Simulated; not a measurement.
**BeMe(NH2) (CH5BeN): trial inputs and their diagnosis**

Aim: try 3 inputs for BeMe(NH2) (CH5BeN) as typed, read how each ends, and find what has to change.

Program: an electronic-structure code, Gaussian basis. Level of theory: the settings change from run to run. These are calculated values, not measurements.

### Step 1. The geometry

The geometry comes from an earlier relaxation with r2SCAN-D4 in a triple-zeta def2 set; it is a stationary point, not always the lowest conformer.

8 atoms, charge 0, spin multiplicity 1.

Atoms are counted from 1 here; the program's logs count them from 0.

Bond lengths: Be1–C2 1.686 Å, Be1–N6 1.508 Å, C2–H3 1.094 Å, C2–H4 1.095 Å, C2–H5 1.096 Å, N6–H7 1.007 Å, N6–H8 1.008 Å. Angles: C2–Be1–N6 179.6°, Be1–C2–H3 112.9°, Be1–C2–H4 112.0°, Be1–C2–H5 111.7°, H3–C2–H4 106.9°, H3–C2–H5 106.8°, H4–C2–H5 106.2°, Be1–N6–H7 125.5°, Be1–N6–H8 125.4°, H7–N6–H8 109.2°.

### Step 2. Input 1

in.yaml

```yaml
crystal:
  periodic: [false, false, false]
  atoms:
    - {symbol: Be, position_ang: [0.004399, 0.010837, -0.286510]}
    - {symbol: C, position_ang: [-0.003106, -0.011121, 1.399798]}
    - {symbol: H, position_ang: [0.080235, 0.987420, 1.838894]}
    - {symbol: H, position_ang: [0.821079, -0.607418, 1.805641]}
    - {symbol: H, position_ang: [-0.923958, -0.454352, 1.794514]}
    - {symbol: N, position_ang: [0.006812, 0.021179, -1.794929]}
    - {symbol: H, position_ang: [0.828422, 0.024746, -2.378022]}
    - {symbol: H, position_ang: [-0.813892, 0.028709, -2.379386]}
basis:
  gaussian: {orbitals: STO-3G, fitting: {mean_field: cc-pVTZ-jkfit}}
magnetization: {spin_polarized: true, initial_magnetization: 0}
hamiltonian: {xc: {name: wB97}}
scf: {lower_state_search: off}
```

Launch:

```console
$ dft run in.yaml --threads 4 --pin off --events-out ev --progress --plain --max-ram 3916MiB
```

Output:

```text
Functional definition: wB97
  name "wB97"
  cite "Chai & Head-Gordon, J. Chem. Phys. 128, 084106 (2008) doi:10.1063/1.2834918"
  cite "Becke, J. Chem. Phys. 107, 8554 (1997) doi:10.1063/1.475007"
  parameter omega = 0.4/bohr
  parameter cx1 = 1.13116
  parameter cx2 = -2.74915
  parameter cx3 = 12.0900
  parameter cx4 = -5.71642
  parameter css1 = -2.55352
  parameter css2 = 11.8926
  parameter css3 = -26.9452
  parameter css4 = 17.0927
  parameter cos1 = 3.99051
  parameter cos2 = -17.0066
  parameter cos3 = 1.07292
  parameter cos4 = 8.88211
  # The coefficients of nought are those of the uniform gas.
  exchange = spin_sum(e_x_unif_sr(omega)*poly(b97_u_x, 1, cx1, cx2, cx3, cx4)) + exact_x_lr(omega)
  correlation = spin_sum(e_c_pw_same_spin*poly(b97_u_same, 1, css1, css2, css3, css4))
      + integral(e_c_pw_opposite_spin*poly(b97_u_opposite, 1, cos1, cos2, cos3, cos4))
these checks for a lower state are left out or cut short: stability, starts, cluster_reference, orbital_swaps, neighbouring_geometries, increment
Error: <dir> the basis set cc-pVTZ-JKFIT has no functions for Be
```

It took 0.05 s on 4 threads of AMD EPYC 9R45, shared host.

What is wrong: Refused before any calculation. The fitting set named has no entry for an element of this molecule. Cure: leave the fitting key out, or name a set that covers all elements and suits the basis.

### Step 3. Input 2

in.yaml

```yaml
crystal:
  periodic: [false, false, false]
  atoms:
    - {symbol: Be, position_ang: [0.004399, 0.010837, -0.286510]}
    - {symbol: C, position_ang: [-0.003106, -0.011121, 1.399798]}
    - {symbol: H, position_ang: [0.080235, 0.987420, 1.838894]}
    - {symbol: H, position_ang: [0.821079, -0.607418, 1.805641]}
    - {symbol: H, position_ang: [-0.923958, -0.454352, 1.794514]}
    - {symbol: N, position_ang: [0.006812, 0.021179, -1.794929]}
    - {symbol: H, position_ang: [0.828422, 0.024746, -2.378022]}
    - {symbol: H, position_ang: [-0.813892, 0.028709, -2.379386]}
basis:
  gaussian: {orbitals: "6-31++G**", fitting: {mean_field: def2-universal-jkfit}, point_charges: [{charge: 2.00, position_ang: [3.784, 0.847, -0.637]}]}
hamiltonian: {xc: {name: TPSS}}
output: {forces: true}
```

Launched as before.

Output:

```text
Error: YAML parse error: error: line 14 column 19: hamiltonian.xc: no functional is named "TPSS"; the names, which are not case-sensitive, are SVWN5, SPW92, PBE, PBE0, PBEsol, revPBE, revPBE0, RPBE, rPW86-PBE, HSE06, wPBEh, LC-wPBE, HISS, HF, BLYP, B3LYP, B3LYP5, BHLYP, CAM-B3LYP, r2SCAN, r2SCANh, r2SCAN0, r2SCAN50, B97, wB97, wB97X, wB97X-V, B97M-V, wB97M-V, B2PLYP, B2GP-PLYP, PBE0-DH, PBE-QIDH
  --> <input>:14:19
   |
12 | basis:
13 |   gaussian: {orbitals: "6-31++G**", fitting: {mean_field: def2-universal-jkfit}, po…
14 | hamiltonian: {xc: {name: TPSS}}
   |                   ^ hamiltonian.xc: no functional is named "TPSS"; the names, which are not case-sensitive, are SVWN5, SPW92, PBE, PBE0, PBEsol, revPBE, revPBE0, RPBE, rPW86-PBE, HSE06, wPBEh, LC-wPBE, HISS, HF, BLYP, B3LYP, B3LYP5, BHLYP, CAM-B3LYP, r2SCAN, r2SCANh, r2SCAN0, r2SCAN50, B97, wB97, wB97X, wB97X-V, B97M-V, wB97M-V, B2PLYP, B2GP-PLYP, PBE0-DH, PBE-QIDH
15 | output: {forces: true}
   |
```

It took 0.05 s on 4 threads of AMD EPYC 9R45, shared host.

**Diagnosis.** The program refused the input. The method's name isn't one that the program takes here. 

### Step 4. Input 3

in.yaml

```yaml
crystal:
  periodic: [false, false, false]
  atoms:
    - {symbol: Be, position_ang: [0.004399, 0.010837, -0.286510]}
    - {symbol: C, position_ang: [-0.003106, -0.011121, 1.399798]}
    - {symbol: H, position_ang: [0.080235, 0.987420, 1.838894]}
    - {symbol: H, position_ang: [0.821079, -0.607418, 1.805641]}
    - {symbol: H, position_ang: [-0.923958, -0.454352, 1.794514]}
    - {symbol: N, position_ang: [0.006812, 0.021179, -1.794929]}
    - {symbol: H, position_ang: [0.828422, 0.024746, -2.378022]}
    - {symbol: H, position_ang: [-0.813892, 0.028709, -2.379386]}
basis:
  gaussian: {orbitals: cc-pVTZ-PP}
hamiltonian: {xc: {name: PBE}, dispersion: d4}
accuracy: high
scf: {lower_state_search: full}
```

The command is unchanged.

Output:

```text
Functional definition: PBE
  name "PBE"
  cite "Perdew, Burke & Ernzerhof, Phys. Rev. Lett. 77, 3865 (1996) doi:10.1103/PhysRevLett.77.3865"
  parent pbe
  parameter kappa = 0.804
  parameter beta = 0.06672455060314922
  exchange = pbe_x(kappa = kappa, mu = beta*pi^2/3)
  correlation = pbe_c(beta = beta)
Error: <dir> the basis set cc-pVTZ-PP has no functions for Be
```

Wall time 0.05 s (4 threads of AMD EPYC 9R45, shared host).

**Diagnosis.** The program refused the input. The basis set is misnamed or doesn't suit the job. To mend it, name an orbital basis set that the library holds for every element here.

### Step 5. How the tries ended

| input | level | ended | cause | time |
| --- | --- | --- | --- | --- |
| 1 | wB97/STO-3G | refused | the fitting set named has no entry for an element of this molecule | 0.05 s |
| 2 | TPSS/6-31++G** | refused | the method's name isn't one that the program takes here | 0.05 s |
| 3 | PBE/cc-pVTZ-PP | refused | the basis set is misnamed or doesn't suit the job | 0.05 s |

3 refused. A refusal costs next to no computing time.
